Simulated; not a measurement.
# CH₆Si (singlet): one geometry, many settings at distance C1–H5 along a hydrogen transfer = 1.186 Å

Aim: run CH₆Si (singlet) at one geometry under a spread of methods and options, and see what each costs and gives.

Method: the settings change from run to run; program: unnamed code, Gaussian basis.

8 further runs of the same task are left out: 6 that didn't finish, 2 set aside as unsound or not needed.

## 1. What is computed

The geometry derives from fragments relaxed apart (PBE0/def2-TZVP) and kept rigid, so it is no stationary point. A hydrogen atom is moved between rigid fragments.

8 atoms, charge 0, spin multiplicity 1.

Atoms are counted from 1 here; the program's logs count them from 0.

Bond lengths: C1–H2 1.090 Å, C1–H3 1.090 Å, C1–H4 1.090 Å, C1–H5 1.186 Å, Si6–H7 1.526 Å, Si6–H8 1.526 Å. Angles: H2–C1–H3 109.5°, H2–C1–H4 109.5°, H2–C1–H5 109.5°, H3–C1–H4 109.5°, H3–C1–H5 109.5°, H4–C1–H5 109.5°, H7–Si6–H8 91.2°.

## 2. MP2 on RHF/cc-pVDZ

File in.yaml:

```yaml
crystal:
  periodic: [false, false, false]
  atoms:
    - {symbol: C, position_ang: [-2.116983, 0.038195, -0.000001]}
    - {symbol: H, position_ang: [-2.480189, 1.065495, -0.000001]}
    - {symbol: H, position_ang: [-2.480189, -0.475456, 0.889668]}
    - {symbol: H, position_ang: [-2.480189, -0.475456, -0.889669]}
    - {symbol: H, position_ang: [-0.930983, 0.038195, 0.000000]}
    - {symbol: Si, position_ang: [1.084017, 0.038195, 0.000000]}
    - {symbol: H, position_ang: [1.696197, -0.836090, 1.090013]}
    - {symbol: H, position_ang: [1.696197, -0.836089, -1.090012]}
basis:
  gaussian: {orbitals: cc-pVDZ}
magnetization: {spin_polarized: false}
correlation: {method: mp2, electrons: all}
```

Run with:

```sh
$ dft run in.yaml --threads 1 --pin off --events-out ev --progress --plain --max-ram 2393MiB
```

Output:

```text
Functional definition: HF
  name "HF"
  cite "Fock, Z. Phys. 61, 126 (1930) doi:10.1007/BF01340294"
  parent pbe
  exchange = exact_x
  correlation = 0
573 factors; integrals over basis functions are off by at most 1.1e-3 eV
mean field evaluation 1: about -8983.5750 eV, gradient 2.0e1 eV
mean field evaluation 2: about -8983.5764 eV, gradient 2.0e1 eV
mean field evaluation 4: about -8984.9556 eV, gradient 2.1e0 eV
mean field evaluation 8: about -8984.9894 eV, gradient 3.6e-3 eV
mean field -8984.98943584 eV, -330.1922715224 hartree, gradient 5.1e-6 eV, S^2 0.000000; 0 other end points of the search recorded, 0 dependent functions left out; unrestricted orbitals would lower it
mean field evaluation 16: about -8985.0499 eV, gradient 1.2e-1 eV
reference -8984.98943584 eV, -330.1922715224 hartree; 13, 13 occupied and 49, 49 virtual orbitals, 573 factors
second order -7.29983318 eV of doubles, -0.00000000 eV of singles
Total energy: -8992.28926902 eV, -330.4605354437 hartree
```

Run time: 0.45 s. Hardware: 1 thread of Arm Neoverse V2, shared host.

## 3. NEVPT4(SD)(2,4)/6-31G

in.yaml: that of step 2 with these lines changed.

```diff
@@ -12,4 +12,3 @@
 basis:
-  gaussian: {orbitals: cc-pVDZ}
-magnetization: {spin_polarized: false}
-correlation: {method: mp2, electrons: all}
+  gaussian: {orbitals: 6-31G}
+correlation: {method: fic_nevpt4_sd, electrons: outside_noble_gas, active_space: {window: {electrons: 2, orbitals: 4}}}
```

Same command.

Output, shortened:

```text
Functional definition: HF
  name "HF"
  cite "Fock, Z. Phys. 61, 126 (1930) doi:10.1007/BF01340294"
  parent pbe
[...]
459 factors; integrals over basis functions are off by at most 2.2e-4 eV
[...]
mean field -8983.15899720 eV, -330.1250041433 hartree, gradient 9.9e-6 eV, S^2 0.000000; 0 other end points of the search recorded, 0 dependent functions left out; unrestricted orbitals would lower it
reference -8983.15899720 eV, -330.1250041433 hartree; 13, 13 occupied and 21, 21 virtual orbitals, 459 factors
state -8983.72437245 eV, -330.1457813005 hartree
state -8983.72437245 eV, -330.1457813005 hartree; corrected -8988.17623765 eV, -330.3093843288 hartree
state -8983.65246296 eV, -330.1431386756 hartree
state -8983.65246296 eV, -330.1431386756 hartree; corrected -8988.24468849 eV, -330.3118998511 hartree
state -8983.65246296 eV, -330.1431386756 hartree; corrected -8988.24468849 eV, -330.3118998511 hartree
the orbitals are reached from a further start. From the first start the search ends at -8983.72437022 eV, -330.1457812186 hartree
WARN: the results are in doubt because another end's mean lies 0.072 eV lower, and its corrected mean 0.068 eV higher
Total energy: -8988.24468849 eV, -330.3118998511 hartree
In doubt: another end's mean lies 0.072 eV lower, and its corrected mean 0.068 eV higher
```

It took 2.2 s on 1 thread of Arm Neoverse V2, shared host.

From the report: 10 determinants; active occupations 1.94, 0.05, 0.01, 0.01. The program marks this result as in doubt; its last lines say why.

## 4. CCSD(T) on RHF/cc-pVDZ

in.yaml: that of step 3 with these lines changed.

```diff
@@ -12,3 +12,5 @@
 basis:
-  gaussian: {orbitals: 6-31G}
-correlation: {method: fic_nevpt4_sd, electrons: outside_noble_gas, active_space: {window: {electrons: 2, orbitals: 4}}}
+  gaussian: {orbitals: cc-pVDZ}
+magnetization: {spin_polarized: false}
+correlation: {method: ccsd_t, electrons: outside_noble_gas}
+scf: {lower_state_search: off}
```

The command is unchanged.

Output, shortened:

```text
Functional definition: HF
  name "HF"
  cite "Fock, Z. Phys. 61, 126 (1930) doi:10.1007/BF01340294"
  parent pbe
[...]
573 factors; integrals over basis functions are off by at most 1.1e-3 eV
[...]
mean field -8984.98943584 eV, -330.1922715224 hartree, gradient 5.1e-6 eV, S^2 0.000000; 0 other end points of the search recorded, 0 dependent functions left out
6 core orbitals not correlated: weight in the atoms' cores, before any rotation towards them, 1.000 or more for the frozen orbitals, at most 0.000 for the correlated occupied ones
reference -8984.98943584 eV, -330.1922715224 hartree; 7, 7 occupied and 49, 49 virtual orbitals, 573 factors
second order -7.04452356 eV of doubles, -0.00000000 eV of singles
cycle   1  -8.00943597 eV  change   -9.6e-1 eV  update   7.6e-2
[...]
cycle  11  -8.40001011 eV  change   -9.9e-6 eV  update   1.6e-5
perturbative correction -0.20276038 eV, -0.0074513065 hartree
Total energy: -8993.59220633 eV, -330.5084175067 hartree
Checks for a lower state left out: stability, starts, cluster_reference, orbital_swaps, neighbouring_geometries, increment
```

It took 0.82 s on 1 thread of Arm Neoverse V2, shared host.

From the report: correlation -8.6028 eV; T1 0.012; largest double amplitude 0.09.

## 5. CCSD(T)/STO-3G

in.yaml: that of step 4 with these lines changed.

```diff
@@ -12,5 +12,8 @@
 basis:
-  gaussian: {orbitals: cc-pVDZ}
+  gaussian: {orbitals: STO-3G}
 magnetization: {spin_polarized: false}
-correlation: {method: ccsd_t, electrons: outside_noble_gas}
-scf: {lower_state_search: off}
+hamiltonian: {xc: {name: B3LYP}}
+correlation: {method: ccsd_t, electrons: all}
+accuracy: high
+scf: {lower_state_search: full}
+output: {forces: true}
```

Same command.

Output, shortened:

```text
Functional definition: B3LYP
  name "B3LYP"
  cite "Stephens, Devlin, Chabalowski & Frisch, J. Phys. Chem. 98, 11623 (1994) doi:10.1021/j100096a001"
  cite "Becke, Phys. Rev. A 38, 3098 (1988) doi:10.1103/PhysRevA.38.3098"
  cite "Lee, Yang & Parr, Phys. Rev. B 37, 785 (1988) doi:10.1103/PhysRevB.37.785"
  cite "Vosko, Wilk & Nusair, Can. J. Phys. 58, 1200 (1980) doi:10.1139/p80-159"
[...]
333 factors; integrals over basis functions are off by at most 1.0e-8 eV
[...]
mean field -8905.22900160 eV, -327.2611296276 hartree, gradient 2.9e-8 eV, S^2 0.000000; 0 other end points of the search recorded, 0 dependent functions left out
reference -8880.79479296 eV, -326.3631890224 hartree; 13, 13 occupied and 7, 7 virtual orbitals, 333 factors
second order -2.77904074 eV of doubles, -0.16987428 eV of singles
cycle   1  -3.63710543 eV  change   -6.9e-1 eV  update   7.0e-2
[...]
cycle  22  -4.05099343 eV  change   -1.3e-9 eV  update  5.9e-10
perturbative correction -0.02070738 eV, -0.0007609821 hartree
[...]
Total energy: -8884.86649377 eV, -326.5128212674 hartree
Atom 0 at    -2.116983     0.038195    -0.000001 Å, force     2.307371    -0.231407     0.000000 eV/Å
Atom 1 at    -2.480189     1.065495    -0.000001 Å, force    -0.132862     0.772174    -0.000000 eV/Å
Atom 2 at    -2.480189    -0.475456     0.889668 Å, force    -0.230295    -0.387676     0.672811 eV/Å
Atom 3 at    -2.480189    -0.475456    -0.889669 Å, force    -0.230295    -0.387676    -0.672811 eV/Å
Atom 4 at    -0.930983     0.038195     0.000000 Å, force    -2.683522     0.141649     0.000000 eV/Å
Atom 5 at     1.084017     0.038195     0.000000 Å, force     1.824848    -0.529722     0.000000 eV/Å
Atom 6 at     1.696197    -0.836090     1.090013 Å, force    -0.427623     0.311329    -0.531023 eV/Å
Atom 7 at     1.696197    -0.836089    -1.090012 Å, force    -0.427623     0.311329     0.531023 eV/Å
Dipole moment:    -0.017790     0.036354    -0.000000 e Å
```

Wall time 3.9 s (1 thread of Arm Neoverse V2, shared host).

From the report: correlation -4.0717 eV; T1 0.009; largest double amplitude 0.12. The orbitals are Kohn-Sham ones, so correlation energy and T1 don't compare with those on Hartree-Fock orbitals.

## 6. The runs in one table

 † marks a result that the program doubts.

```
                             level         correlated  functions  energy (eV)    time
                MP2 on RHF/cc-pVDZ                all         62   -8992.2893  0.45 s
           NEVPT4(SD)(2,4)/6-31G †  outside noble gas         34   -8988.2447   2.2 s
            CCSD(T) on RHF/cc-pVDZ  outside noble gas         62   -8993.5922  0.82 s
CCSD(T)/STO-3G (on B3LYP orbitals)                all         20   -8884.8665   3.9 s
```

## 7. Summary of results

| quantity | value |
| --- | --- |
| runs | 4 |
| quickest | MP2 on RHF/cc-pVDZ, 0.45 s |
| slowest | CCSD(T)/STO-3G (on B3LYP orbitals), 3.9 s |

Total energies in different bases, with other cores or another treatment of relativity can't be set against each other. CCSD(T)/STO-3G (on B3LYP orbitals) took 9 times as long as MP2 on RHF/cc-pVDZ; the jobs differ in more than the method.
